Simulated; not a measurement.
According to the unnamed program at the HSE06 level (PAW), InS in the orthorhombic phase (Pnnm; In on 4g, S on 4g) relaxes to a = 4.883 Å, b = 10.569 Å, c = 3.959 Å. In has 3 nearest neighbours from 2.52 Å (trigonal pyramidal); S has 3 nearest neighbours from 2.52 Å (trigonal pyramidal).

It is gapped at this level: 2.52 eV (indirect).

The bulk modulus is 11.7 GPa. Bader charges are In +0.97, S -0.97 e.

Measured, for comparison: gap (eV) 2.09 [optical gap; room temperature; as given in Pallavi Kushwaha, Anuradha Patra, E. Anjali et al., Optical Materials (2013), arXiv:1309.7485] against 2.52 (no spin–orbit coupling). The calculation is for a static lattice.

The workflow started from a Materials Project entry (that database holds measured and hypothetical structures alike); the Crystallography Open Database files this formula in space group No. 58, but the cells were not matched. Whether it is the stable phase at ambient conditions was not checked. Symmetry was held in the HSE06 relaxation; whether a distortion lowers the energy is not shown. The hybrid was solved on a coarse mesh, the path and, where they were found, the r²SCAN edge points; its band edges are the extreme levels among these. Spin–orbit coupling is left out wherever it is not named.

Potentials: the later of the program's two PAW sets.
